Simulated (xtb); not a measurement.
xtb input (GFN2-xTB):

```bash
xtb mol.xyz --gfn 2 --ohess tight --chrg 0 --uhf 2
```
mol.xyz:
```
2

N      0.51607429    -0.03197071    -0.00374689
N     -0.57968742     0.03683690     0.01921654
```

Output:

```
-----------------------------------------------------------
     |                   =====================                   |
     |                           x T B                           |
     |                   =====================                   |
     |                         S. Grimme                         |
     |          Mulliken Center for Theoretical Chemistry        |
     |                    University of Bonn                     |
      -----------------------------------------------------------

   xtb is free software: you can redistribute it and/or modify it under
   the terms of the GNU Lesser General Public License as published by
   the Free Software Foundation, either version 3 of the License, or
   (at your option) any later version.

   xtb is distributed in the hope that it will be useful,
   but WITHOUT ANY WARRANTY; without even the implied warranty of
   MERCHANTABILITY or FITNESS FOR A PARTICULAR PURPOSE.  See the
   GNU Lesser General Public License for more details.

   Cite this work as:
   * C. Bannwarth, E. Caldeweyher, S. Ehlert, A. Hansen, P. Pracht,
     J. Seibert, S. Spicher, S. Grimme, WIREs Comput. Mol. Sci., 2020, 11,
     e01493. DOI: 10.1002/wcms.1493

   for GFN2-xTB:
   * C. Bannwarth, S. Ehlert and S. Grimme., J. Chem. Theory Comput., 2019,
     15, 1652-1671. DOI: 10.1021/acs.jctc.8b01176
   for GFN1-xTB:
   * S. Grimme, C. Bannwarth, P. Shushkov, J. Chem. Theory Comput., 2017,
     13, 1989-2009. DOI: 10.1021/acs.jctc.7b00118
   for GFN0-xTB:
   * P. Pracht, E. Caldeweyher, S. Ehlert, S. Grimme, ChemRxiv, 2019, preprint.
     DOI: 10.26434/chemrxiv.8326202.v1
   for GFN-FF:
   * S. Spicher and S. Grimme, Angew. Chem. Int. Ed., 2020, 59, 15665-15673.
     DOI: 10.1002/anie.202004239

   for ALPB and GBSA implicit solvation:
   * S. Ehlert, M. Stahn, S. Spicher, S. Grimme, J. Chem. Theory Comput.,
     2021, 17, 4250-4261. DOI: 10.1021/acs.jctc.1c00471

   for ddCOSMO and CPCM-X implicit solvation:
   * M. Stahn, S. Ehlert, S. Grimme, J. Phys. Chem. A,
     2023, XX, XXXX-XXXX. DOI: 10.1021/acs.jpca.3c04382

   for DFT-D4:
   * E. Caldeweyher, C. Bannwarth and S. Grimme, J. Chem. Phys., 2017,
     147, 034112. DOI: 10.1063/1.4993215
   * E. Caldeweyher, S. Ehlert, A. Hansen, H. Neugebauer, S. Spicher,
     C. Bannwarth and S. Grimme, J. Chem. Phys., 2019, 150, 154122.
     DOI: 10.1063/1.5090222
   * E. Caldeweyher, J.-M. Mewes, S. Ehlert and S. Grimme, Phys. Chem. Chem. Phys.
     2020, 22, 8499-8512. DOI: 10.1039/D0CP00502A

   for sTDA-xTB:
   * S. Grimme and C. Bannwarth, J. Chem. Phys., 2016, 145, 054103.
     DOI: 10.1063/1.4959605

   in the mass-spec context:
   * V. Asgeirsson, C. Bauer and S. Grimme, Chem. Sci., 2017, 8, 4879.
[...]
Topologies differ in total number of bonds
Writing topology from bond orders to xtbtopo.mol

molecular dipole:
                 x           y           z       tot (Debye)
 q only:       -0.000       0.000       0.000
   full:       -0.000       0.000       0.000       0.000
molecular quadrupole (traceless):
                xx          xy          yy          xz          yz          zz
 q only:        0.000      -0.000      -0.000      -0.000       0.000      -0.000
  q+dip:        0.543      -0.051      -0.270      -0.017       0.001      -0.273
   full:        0.019      -0.002      -0.009      -0.001       0.000      -0.009

           -------------------------------------------------
          |                Geometry Summary                 |
           -------------------------------------------------

      molecular mass/u    :       28.0134064
   center of mass at/Å    :       -0.0318065       0.0024333       0.0077349
  moments of inertia/u·Å² :        0.2235437E-14   0.9352326E+01   0.9352326E+01
Molecule has the following symmetry elements: (i) (Cinf) (C2) 2*(sigma)
It seems to be the Dinfh point group
rotational constants/cm⁻¹ :        0.7541091E+16   0.1802507E+01   0.1802507E+01

 * 1 selected distances

     #   Z          #   Z                                           value/Å
     0   0          0   0                                         0.0000000 (max)

 * 0 distinct bonds (by element types)

   Z      Z             #   av. dist./Å        max./Å        min./Å

           -------------------------------------------------
          |               Frequency Printout                |
           -------------------------------------------------
 vibrational frequencies (cm⁻¹)
eigval :        0.00     0.00     0.00     0.00     0.00  2137.59
 reduced masses (amu)
   1: 14.01   2: 14.01   3: 14.01   4: 14.01   5: 14.01   6: 14.01
 IR intensities (km·mol⁻¹)
   1:  0.00   2:  0.00   3:  0.00   4:  0.00   5:  0.00   6:  0.00
 Raman intensities (Ä⁴*amu⁻¹)
   1:  0.00   2:  0.00   3:  0.00   4:  0.00   5:  0.00   6:  0.00
 output can be read by thermo (or use thermo option).
 writing <g98.out> molden fake output.
 recommended (thermochemical) frequency scaling factor: 1.0
           -------------------------------------------------
          |             Thermodynamic Functions             |
           -------------------------------------------------

din symmetry found (for desy threshold:  0.10E+00) used in thermo

          ...................................................
          :                      SETUP                      :
          :.................................................:
          :  # frequencies                           1      :
          :  # imaginary freq.                       0      :
          :  linear?                              true      :
          :  only rotor calc.                    false      :
          :  symmetry                              din      :
          :  rotational number                       2      :
          :  scaling factor                  1.0000000      :
          :  rotor cutoff                   50.0000000 cm⁻¹ :
          :  imag. cutoff                  -20.0000000 cm⁻¹ :
          :.................................................:

    mode    ω/cm⁻¹     T·S(HO)/kcal·mol⁻¹    T·S(FR)/kcal·mol⁻¹   T·S(vib)
   ------------------------------------------------------------------------
   ------------------------------------------------------------------------

   temp. (K)  partition function   enthalpy   heat capacity  entropy
                                   cal/mol     cal/K/mol   cal/K/mol   J/K/mol
 298.15  VIB   1.00                    0.202      0.007      0.001
         ROT   57.5                  592.502      1.987     10.039
         INT   57.5                  592.704      1.994     10.039
         TR   0.143E+27             1481.254      4.968     35.909
         TOT                        2073.9579     6.9624    45.9480   192.2466

       T/K    H(0)-H(T)+PV         H(T)/Eh          T*S/Eh         G(T)/Eh
   ------------------------------------------------------------------------
    298.15    0.330506E-02    0.817485E-02    0.218314E-01   -0.136565E-01
   ------------------------------------------------------------------------

         :::::::::::::::::::::::::::::::::::::::::::::::::::::
         ::                  THERMODYNAMIC                  ::
         :::::::::::::::::::::::::::::::::::::::::::::::::::::
         :: total free energy          -5.619465264805 Eh   ::
         ::.................................................::
         :: total energy               -5.605808720480 Eh   ::
         :: zero point energy           0.004869788422 Eh   ::
         :: G(RRHO) w/o ZPVE           -0.018526332747 Eh   ::
         :: G(RRHO) contrib.           -0.013656544325 Eh   ::
         :::::::::::::::::::::::::::::::::::::::::::::::::::::

optimized geometry written to: xtbopt.xyz

           -------------------------------------------------
          | TOTAL ENERGY               -5.605808720480 Eh   |
          | TOTAL ENTHALPY             -5.597633869720 Eh   |
          | TOTAL FREE ENERGY          -5.619465264805 Eh   |
Note: The following floating-point exceptions are signalling: IEEE_DENORMAL
normal termination of xtb
          | GRADIENT NORM               0.000239187579 Eh/α |
          | HOMO-LUMO GAP               0.000000008850 eV   |
           -------------------------------------------------

------------------------------------------------------------------------
------------------------------------------------------------------------
 total:
 SCF:
 ANC optimizer:
 analytical hessian:
```
